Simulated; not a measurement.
**AlCO (sextet): one geometry, many settings**

Aim: run AlCO (sextet) at one geometry under a spread of methods and options, and see what each costs and gives.

Computed with an electronic-structure code, Gaussian basis. Level: the settings change from run to run.

28 further runs of the same task are left out: 10 for a known fault of the program, 8 that didn't finish, 10 set aside as unsound or not needed.

## (1) What is computed

The geometry is a PBE0/def2-TZVP stationary point (not a proven minimum) of the parent state, kept for this charge and spin.

3 atoms, charge 0, spin multiplicity 6.

Atoms are counted from 1 here; the program's logs count them from 0.

Bond lengths: C1–Al2 1.893 Å, Al2–O3 1.598 Å. Angles: C1–Al2–O3 180.0°.

## (2) BCCD/cc-pVDZ

in.yaml reads:

```yaml
crystal:
  periodic: [false, false, false]
  atoms:
    - {symbol: C, position_ang: [0.000000, 0.000000, 1.794300]}
    - {symbol: Al, position_ang: [0.000000, 0.000000, -0.098300]}
    - {symbol: O, position_ang: [0.000000, 0.000000, -1.696000]}
basis:
  gaussian: {orbitals: cc-pVDZ}
magnetization: {spin_polarized: true, initial_magnetization: 5}
hamiltonian: {xc: {name: r2SCAN}}
correlation: {method: bccd, electrons: outside_noble_gas}
```

Started as:

```bash
$ dft run in.yaml --threads 1 --pin off --events-out ev --progress --plain --max-ram 2393MiB
```

The log of the run, shortened:

```text
Functional definition: r2SCAN
  name "r2SCAN"
  cite "Furness, Kaplan, Ning, Perdew & Sun, J. Phys. Chem. Lett. 11, 8208 (2020) doi:10.1021/acs.jpclett.0c02405"
  cite "Furness, Kaplan, Ning, Perdew & Sun, J. Phys. Chem. Lett. 11, 9248 (2020) doi:10.1021/acs.jpclett.0c03077"
  parent r2scan
[...]
442 factors; integrals over basis functions are off by at most 5.8e-4 eV
[...]
mean field -9669.10646598 eV, -355.3331086692 hartree, gradient 2.5e-6 eV, S^2 8.756204; 4 other end points of the search recorded, 0 dependent functions left out
7 core orbitals not correlated: weight in the atoms' cores, before any rotation towards them, 1.000 or more for the frozen orbitals, at most 0.000 for the correlated occupied ones
reference -9643.59308196 eV, -354.3955090998 hartree; 9, 4 occupied and 30, 35 virtual orbitals, 442 factors
second order -6.84613987 eV of doubles, -0.23123305 eV of singles
cycle   1  -7.37380356 eV  change   -3.0e-1 eV  update   8.4e-2
[...]
cycle  12  -7.64862689 eV  change   -1.2e-6 eV  update   1.4e-5
Total energy: -9651.24170885 eV, -354.6765909535 hartree
```

Wall time 9 s (1 thread of Intel Xeon at 2.50GHz, shared host).

From the report: ⟨S²⟩ of the determinant 8.756 (pure sextet: 8.75); correlation -7.6486 eV; largest double amplitude 0.04.

## (3) CCSD(T) on UHF/cc-pVDZ

in.yaml reads:

```yaml
crystal:
  periodic: [false, false, false]
  atoms:
    - {symbol: C, position_ang: [0.000000, 0.000000, 1.794300]}
    - {symbol: Al, position_ang: [0.000000, 0.000000, -0.098300]}
    - {symbol: O, position_ang: [0.000000, 0.000000, -1.696000]}
basis:
  gaussian: {orbitals: cc-pVDZ, fitting: {mean_field: def2-universal-jkfit}}
magnetization: {spin_polarized: true, initial_magnetization: 5}
correlation: {method: ccsd_t, electrons: all}
scf: {omitted_lower_state_checks: [cluster_reference]}
output: {forces: true}
```

The command is unchanged.

The log of the run, shortened:

```text
Functional definition: HF
  name "HF"
  cite "Fock, Z. Phys. 61, 126 (1930) doi:10.1007/BF01340294"
  parent pbe
[...]
280 factors; integrals over basis functions are off by at most 9.0e-2 eV
[...]
mean field -9643.96772211 eV, -354.4092768713 hartree, gradient 2.7e-6 eV, S^2 8.759340; 15 other end points of the search recorded, 0 dependent functions left out
reference -9643.96772211 eV, -354.4092768713 hartree; 16, 11 occupied and 30, 35 virtual orbitals, 280 factors
second order -6.73051961 eV of doubles, -0.00000000 eV of singles
cycle   1  -7.26658169 eV  change   -5.4e-1 eV  update   7.7e-2
[...]
cycle  17  -7.58141152 eV  change    1.4e-7 eV  update   1.6e-7
perturbative correction -0.18885237 eV, -0.0069401966 hartree
[...]
Total energy: -9651.73798600 eV, -354.6948288025 hartree
Atom 0 at     0.000000     0.000000     1.794300 Å, force    -0.000000     0.000000     1.381721 eV/Å
Atom 1 at     0.000000     0.000000    -0.098300 Å, force     0.000000    -0.000000     6.241694 eV/Å
Atom 2 at     0.000000     0.000000    -1.696000 Å, force     0.000000     0.000000    -7.623415 eV/Å
Dipole moment:     0.000000    -0.000000     0.121365 e Å
Checks for a lower state left out: cluster_reference
```

Wall time 37 s (1 thread of Intel Xeon at 2.50GHz, shared host).

From the report: ⟨S²⟩ of the determinant 8.759 (pure sextet: 8.75); correlation -7.7703 eV; T1 0.016; largest double amplitude 0.04.

## (4) NEVPT2(7,8)/def2-SVP

in.yaml reads:

```yaml
crystal:
  periodic: [false, false, false]
  atoms:
    - {symbol: C, position_ang: [0.000000, 0.000000, 1.794300]}
    - {symbol: Al, position_ang: [0.000000, 0.000000, -0.098300]}
    - {symbol: O, position_ang: [0.000000, 0.000000, -1.696000]}
basis:
  gaussian: {orbitals: def2-SVP}
magnetization: {spin_polarized: false, initial_magnetization: 5}
correlation: {method: sc_nevpt2, electrons: outside_noble_gas, active_space: {window: {electrons: 7, orbitals: 8}}}
accuracy: high
output: {forces: true}
```

Launched as before.

The log of the run, shortened:

```text
Functional definition: HF
  name "HF"
  cite "Fock, Z. Phys. 61, 126 (1930) doi:10.1007/BF01340294"
  parent pbe
[...]
846 factors; integrals over basis functions are off by at most 3.7e-9 eV
[...]
mean field -9639.24601030 eV, -354.2357571630 hartree, gradient 3.9e-8 eV, S^2 8.750000; 10 other end points of the search recorded, 0 dependent functions left out
reference -9639.24601030 eV, -354.2357571630 hartree; 16, 11 occupied and 30, 35 virtual orbitals, 846 factors
state -9639.96832164 eV, -354.2623016150 hartree
state -9639.96832164 eV, -354.2623016150 hartree; corrected -9645.63602540 eV, -354.4705858865 hartree
state -9639.89129786 eV, -354.2594710434 hartree
state -9639.89129786 eV, -354.2594710434 hartree; corrected -9645.84501740 eV, -354.4782662009 hartree
state -9639.89129786 eV, -354.2594710434 hartree; corrected -9645.84501740 eV, -354.4782662009 hartree
[...]
WARN: the results are in doubt because another end's mean lies 0.077 eV lower, and its corrected mean 0.209 eV higher
Total energy: -9645.84501740 eV, -354.4782662009 hartree
Atom 0 at     0.000000     0.000000     1.794300 Å, force     0.000000     0.000000     0.833407 eV/Å
Atom 1 at     0.000000     0.000000    -0.098300 Å, force    -0.000000    -0.000000     5.482649 eV/Å
Atom 2 at     0.000000     0.000000    -1.696000 Å, force     0.000000    -0.000000    -6.316056 eV/Å
Dipole moment:     0.000000    -0.000000     0.133058 e Å
In doubt: another end's mean lies 0.077 eV lower, and its corrected mean 0.209 eV higher
```

Wall time 35 s (1 thread of Intel Xeon at 2.50GHz, shared host).

From the report: 112 determinants; active occupations 1.98, 1.00, 1.00, 1.00, 1.00, 0.99, 0.02, 0.01. Mind the lines of doubt at the end of the log.

## (5) MP2 on ROHF/cc-pVDZ

in.yaml reads:

```yaml
crystal:
  periodic: [false, false, false]
  atoms:
    - {symbol: C, position_ang: [0.000000, 0.000000, 1.794300]}
    - {symbol: Al, position_ang: [0.000000, 0.000000, -0.098300]}
    - {symbol: O, position_ang: [0.000000, 0.000000, -1.696000]}
basis:
  gaussian: {orbitals: cc-pVDZ, point_charges: [{charge: 1.00, position_ang: [4.970, 0.115, -0.515]}]}
magnetization: {spin_polarized: false, initial_magnetization: 5}
correlation: {method: mp2, electrons: all}
output: {forces: true}
```

The command is unchanged.

The log of the run, shortened:

```text
Functional definition: HF
  name "HF"
  cite "Fock, Z. Phys. 61, 126 (1930) doi:10.1007/BF01340294"
  parent pbe
[...]
442 factors; integrals over basis functions are off by at most 5.8e-4 eV
[...]
mean field -9643.96258108 eV, -354.4090879422 hartree, gradient 2.2e-6 eV, S^2 8.750000; 8 other end points of the search recorded, 0 dependent functions left out
[...]
reference -9643.96258108 eV, -354.4090879422 hartree; 16, 11 occupied and 30, 35 virtual orbitals, 442 factors
second order -6.68773848 eV of doubles, -0.10789224 eV of singles
[...]
Total energy: -9650.75821181 eV, -354.6588227651 hartree
Atom 0 at     0.000000     0.000000     1.794300 Å, force    -0.700495    -0.016208     1.048164 eV/Å
Atom 1 at     0.000000     0.000000    -0.098300 Å, force     1.581783     0.036600     6.320833 eV/Å
Atom 2 at     0.000000     0.000000    -1.696000 Å, force    -0.792253    -0.018331    -7.364394 eV/Å
Dipole moment:    -0.516320    -0.011947     0.176607 e Å
```

Wall time 7.5 s (1 thread of Intel Xeon at 2.50GHz, shared host).

## (6) NEVPT2(5,10)/cc-pVDZ

in.yaml reads:

```yaml
crystal:
  periodic: [false, false, false]
  atoms:
    - {symbol: C, position_ang: [0.000000, 0.000000, 1.794300]}
    - {symbol: Al, position_ang: [0.000000, 0.000000, -0.098300]}
    - {symbol: O, position_ang: [0.000000, 0.000000, -1.696000]}
basis:
  gaussian: {orbitals: cc-pVDZ}
magnetization: {spin_polarized: false, initial_magnetization: 5}
hamiltonian: {pseudopotentials: {relativity: scalar}}
correlation: {method: sc_nevpt2, electrons: outside_noble_gas, active_space: {window: {electrons: 5, orbitals: 10}}}
accuracy: high
```

Launched as before.

The log of the run:

```text
Functional definition: HF
  name "HF"
  cite "Fock, Z. Phys. 61, 126 (1930) doi:10.1007/BF01340294"
  parent pbe
  exchange = exact_x
  correlation = 0
895 factors; integrals over basis functions are off by at most 3.3e-9 eV
mean field evaluation 1: about -9655.0416 eV, gradient 1.4e1 eV
mean field evaluation 2: about -9655.0527 eV, gradient 1.4e1 eV
mean field evaluation 4: about -9656.1856 eV, gradient 2.7e0 eV
mean field evaluation 8: about -9656.2698 eV, gradient 1.1e-1 eV
mean field evaluation 16: about -9656.2701 eV, gradient 1.7e-8 eV
mean field evaluation 32: about -9656.2409 eV, gradient 5.7e-1 eV
mean field evaluation 64: about -9656.2698 eV, gradient 1.2e-1 eV
mean field -9656.27011711 eV, -354.8613815487 hartree, gradient 1.7e-8 eV, S^2 8.750000; 10 other end points of the search recorded, 0 dependent functions left out
reference -9656.27011711 eV, -354.8613815487 hartree; 16, 11 occupied and 30, 35 virtual orbitals, 895 factors
state -9656.73723451 eV, -354.8785477968 hartree
state -9656.73723451 eV, -354.8785477968 hartree; corrected -9662.89507513 eV, -355.1048442654 hartree
Total energy: -9662.89507513 eV, -355.1048442654 hartree
Relativity: scalar
```

Wall time 42 s (1 thread of Intel Xeon at 2.50GHz, shared host).

From the report: 126 determinants; active occupations 1.00, 1.00, 0.99, 0.99, 0.99, 0.01, 0.01, 0.01, 0.00, 0.00.

## (7) NEVPT2(5,7)/cc-pVDZ

in.yaml reads:

```yaml
crystal:
  periodic: [false, false, false]
  atoms:
    - {symbol: C, position_ang: [0.000000, 0.000000, 1.794300]}
    - {symbol: Al, position_ang: [0.000000, 0.000000, -0.098300]}
    - {symbol: O, position_ang: [0.000000, 0.000000, -1.696000]}
basis:
  gaussian: {orbitals: cc-pVDZ}
magnetization: {spin_polarized: false, initial_magnetization: 5}
correlation: {method: sc_nevpt2, electrons: outside_noble_gas, active_space: {window: {electrons: 5, orbitals: 7}, states: [{multiplicity: 6, weights: [0.5, 1]}]}}
scf: {lower_state_search: off}
```

The command is unchanged.

The log of the run, shortened:

```text
Functional definition: HF
  name "HF"
  cite "Fock, Z. Phys. 61, 126 (1930) doi:10.1007/BF01340294"
  parent pbe
[...]
801 factors; integrals over basis functions are off by at most 1.6e-7 eV
[...]
mean field -9643.81098154 eV, -354.4035167617 hartree, gradient 1.6e-6 eV, S^2 8.750000; 0 other end points of the search recorded, 0 dependent functions left out
reference -9643.81098154 eV, -354.4035167617 hartree; 16, 11 occupied and 30, 35 virtual orbitals, 801 factors
state -9643.82947386 eV, -354.4041963420 hartree
state -9642.43761428 eV, -354.3530464458 hartree
state -9643.82947386 eV, -354.4041963420 hartree; corrected -9650.48833895 eV, -354.6489051203 hartree
state -9642.43761428 eV, -354.3530464458 hartree; corrected -9648.95600069 eV, -354.5925927280 hartree
Total energy: -9649.46678011 eV, -354.6113635254 hartree
Checks for a lower state left out: stability, starts, cluster_reference, orbital_swaps, neighbouring_geometries, increment
```

It took 3.9 s on 1 thread of Intel Xeon at 2.50GHz, shared host.

From the report: 6 determinants; active occupations (of the averaged states) 1.00, 1.00, 1.00, 1.00, 0.67, 0.33, 0.00.

## (8) BCCD(T)/6-31G

in.yaml reads:

```yaml
crystal:
  periodic: [false, false, false]
  atoms:
    - {symbol: C, position_ang: [0.000000, 0.000000, 1.794300]}
    - {symbol: Al, position_ang: [0.000000, 0.000000, -0.098300]}
    - {symbol: O, position_ang: [0.000000, 0.000000, -1.696000]}
basis:
  gaussian: {orbitals: 6-31G}
magnetization: {spin_polarized: true, initial_magnetization: 5}
hamiltonian: {xc: {name: r2SCAN}}
correlation: {method: bccd_t, electrons: all}
```

Same command.

The log of the run, shortened:

```text
Functional definition: r2SCAN
  name "r2SCAN"
  cite "Furness, Kaplan, Ning, Perdew & Sun, J. Phys. Chem. Lett. 11, 8208 (2020) doi:10.1021/acs.jpclett.0c02405"
  cite "Furness, Kaplan, Ning, Perdew & Sun, J. Phys. Chem. Lett. 11, 9248 (2020) doi:10.1021/acs.jpclett.0c03077"
  parent r2scan
[...]
341 factors; integrals over basis functions are off by at most 9.5e-5 eV
[...]
mean field -9667.21505549 eV, -355.2636006155 hartree, gradient 9.6e-6 eV, S^2 8.754600; 4 other end points of the search recorded, 0 dependent functions left out
reference -9641.51553854 eV, -354.3191607875 hartree; 16, 11 occupied and 15, 20 virtual orbitals, 341 factors
second order -4.34100026 eV of doubles, -0.34265972 eV of singles
cycle   1  -4.63880341 eV  change    3.2e-2 eV  update   9.6e-2
[...]
cycle  12  -4.91999874 eV  change    1.1e-5 eV  update   2.5e-5
perturbative correction -0.13774198 eV, -0.0050619244 hartree
Total energy: -9646.57327926 eV, -354.5050293306 hartree
```

Run time: 10 s. Hardware: 1 thread of Intel Xeon at 2.50GHz, shared host.

From the report: ⟨S²⟩ of the determinant 8.755 (pure sextet: 8.75); correlation -5.0577 eV; largest double amplitude 0.05.

## (9) NEVPT2(7,6)/STO-3G

in.yaml reads:

```yaml
crystal:
  periodic: [false, false, false]
  atoms:
    - {symbol: C, position_ang: [0.000000, 0.000000, 1.794300]}
    - {symbol: Al, position_ang: [0.000000, 0.000000, -0.098300]}
    - {symbol: O, position_ang: [0.000000, 0.000000, -1.696000]}
basis:
  gaussian: {orbitals: STO-3G}
magnetization: {spin_polarized: false, initial_magnetization: 5}
correlation: {method: sc_nevpt2, electrons: outside_noble_gas, active_space: {window: {electrons: 7, orbitals: 6}}}
scf: {lower_state_search: full}
```

Same command.

The log of the run, shortened:

```text
Functional definition: HF
  name "HF"
  cite "Fock, Z. Phys. 61, 126 (1930) doi:10.1007/BF01340294"
  parent pbe
[...]
230 factors; integrals over basis functions are off by at most 5.2e-5 eV
[...]
mean field -9522.08721376 eV, -349.9302508032 hartree, gradient 1.0e-6 eV, S^2 8.750000; 20 other end points of the search recorded, 0 dependent functions left out
reference -9522.08721376 eV, -349.9302508032 hartree; 16, 11 occupied and 3, 8 virtual orbitals, 230 factors
state -9522.08721376 eV, -349.9302508032 hartree
state -9522.08721376 eV, -349.9302508032 hartree; corrected -9523.33279870 eV, -349.9760252056 hartree
WARN: 1 active orbitals are nearly empty or full. The corrections depend on them more than the energy does, and are more stable in an active space without them
Total energy: -9523.33279870 eV, -349.9760252056 hartree
```

Wall time 2.7 s (1 thread of Intel Xeon at 2.50GHz, shared host).

From the report: 2 determinants; active occupations 2.00, 1.00, 1.00, 1.00, 1.00, 1.00. The report marks this result as in doubt.

## (10) BCCD on UHF/cc-pVDZ

in.yaml reads:

```yaml
crystal:
  periodic: [false, false, false]
  atoms:
    - {symbol: C, position_ang: [0.000000, 0.000000, 1.794300]}
    - {symbol: Al, position_ang: [0.000000, 0.000000, -0.098300]}
    - {symbol: O, position_ang: [0.000000, 0.000000, -1.696000]}
basis:
  gaussian: {orbitals: cc-pVDZ}
magnetization: {spin_polarized: true, initial_magnetization: 5}
correlation: {method: bccd, electrons: outside_noble_gas}
```

The command is unchanged.

The log of the run, shortened:

```text
Functional definition: HF
  name "HF"
  cite "Fock, Z. Phys. 61, 126 (1930) doi:10.1007/BF01340294"
  parent pbe
[...]
442 factors; integrals over basis functions are off by at most 5.8e-4 eV
[...]
mean field -9643.96922312 eV, -354.4093320325 hartree, gradient 3.2e-6 eV, S^2 8.759337; 18 other end points of the search recorded, 0 dependent functions left out
determinant -9643.96922312 eV, -354.4093320325 hartree, with singles and doubles -9651.31224940 eV, -354.6791832709 hartree
determinant -9642.77623434 eV, -354.3654905035 hartree, with singles and doubles -9650.16204352 eV, -354.6369139848 hartree
determinant -9642.57359625 eV, -354.3580436911 hartree, with singles and doubles -9649.76254820 eV, -354.6222328025 hartree
determinant -9642.26598340 eV, -354.3467391274 hartree, with singles and doubles -9649.42215959 eV, -354.6097237517 hartree
determinant -9641.13454972 eV, -354.3051597066 hartree, with singles and doubles -9648.32284521 eV, -354.5693246935 hartree
7 core orbitals not correlated: weight in the atoms' cores, before any rotation towards them, 1.000 or more for the frozen orbitals, at most 0.000 for the correlated occupied ones
reference -9643.96922312 eV, -354.4093320325 hartree; 9, 4 occupied and 30, 35 virtual orbitals, 442 factors
second order -6.48032652 eV of doubles, -0.00000000 eV of singles
cycle   1  -7.32632024 eV  change    1.7e-2 eV  update   1.1e-2
[...]
cycle  10  -7.32578394 eV  change    1.4e-6 eV  update   8.3e-6
Total energy: -9651.29500705 eV, -354.6785496265 hartree
```

It took 16 s on 1 thread of Intel Xeon at 2.50GHz, shared host.

From the report: ⟨S²⟩ of the determinant 8.759 (pure sextet: 8.75); correlation -7.3258 eV; largest double amplitude 0.04.

## (11) All runs side by side

Where basis and cores are those of an earlier UCCSDT(Q)/cc-pVDZ run (-9651.5497 eV), and the state is the same kind, the miss against it is given. † marks a result that the program doubts.

```csv
level,correlated,functions,energy (eV),from UCCSDT(Q) (meV),time
BCCD/cc-pVDZ (on r2SCAN orbitals),outside noble gas,46,-9651.2417,308.0,9 s
CCSD(T) on UHF/cc-pVDZ,all,46,-9651.7380,,37 s
"NEVPT2(7,8)/def2-SVP †",outside noble gas,46,-9645.8450,,35 s
MP2 on ROHF/cc-pVDZ (beside a point charge),all,46,-9650.7582,,7.5 s
"NEVPT2(5,10)/cc-pVDZ (relativity set)",outside noble gas,46,-9662.8951,,42 s
"NEVPT2(5,7)/cc-pVDZ (mean of several states)",outside noble gas,46,-9649.4668,,3.9 s
BCCD(T)/6-31G (on r2SCAN orbitals),all,31,-9646.5733,,10 s
"NEVPT2(7,6)/STO-3G †",outside noble gas,19,-9523.3328,,2.7 s
BCCD on UHF/cc-pVDZ,outside noble gas,46,-9651.2950,254.7,16 s
```

## (12) Summary of results

| quantity | value |
| --- | --- |
| runs | 9 |
| quickest | NEVPT2(7,6)/STO-3G †, 2.7 s |
| slowest | NEVPT2(5,10)/cc-pVDZ (relativity set), 42 s |

What this shows: Total energies in different bases, with other cores or another treatment of relativity can't be set against each other. NEVPT2(5,10)/cc-pVDZ (relativity set) took 16 times as long as NEVPT2(7,6)/STO-3G †; the jobs differ in more than the method. Among the correlated runs with a miss given, it spans +255 to +308 meV. Cores frozen from Kohn-Sham orbitals shift the total energy.
